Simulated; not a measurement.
**Computed properties of Cu**

Cu (fcc (Cu type), Fm-3m), a = b = c = 3.518 Å, α = β = γ = 90.00°; the cell used has 1 atom.

Space group Fm-3m (No. 225), fcc (Cu type); conventional cell a = 3.518 Å, b = 3.518 Å, c = 3.518 Å, α = 90.00°, β = 90.00°, γ = 90.00°.

Method: the unnamed program at the LDA level (PAW). Geometry: relaxed at this level of theory. Other levels are named where they apply.

### Cell and energy

- Volume per atom = 10.88 Å³
- Density = 9.69 g/cm³

### Electronic structure

* **Electronic character**: metallic (no gap)
* **Density of states at the Fermi level**: 0.29 states/eV per atom (mean over ±0.08 eV)

Measured values beside these (the calculation is for a static lattice, so differences also hold thermal and zero-point effects unless the basis says static lattice):

| quantity | measured | LDA | basis and source |
|---|---|---|---|
| a (Å) | 3.595 | 3.518 | static lattice; 0 K; as given in Gábor I. Csonka, John P. Perdew, Adrienn Ruzsinszky et al., Physical Review B (2009), arXiv:0903.4037 |

Symmetry was held in the LDA relaxation. No spin polarisation was allowed.

Potentials: the earlier of the program's two PAW sets. The files were generated under PBE; for other functionals the program regenerates the frozen cores, and for LDA and PBEsol the local potential too.
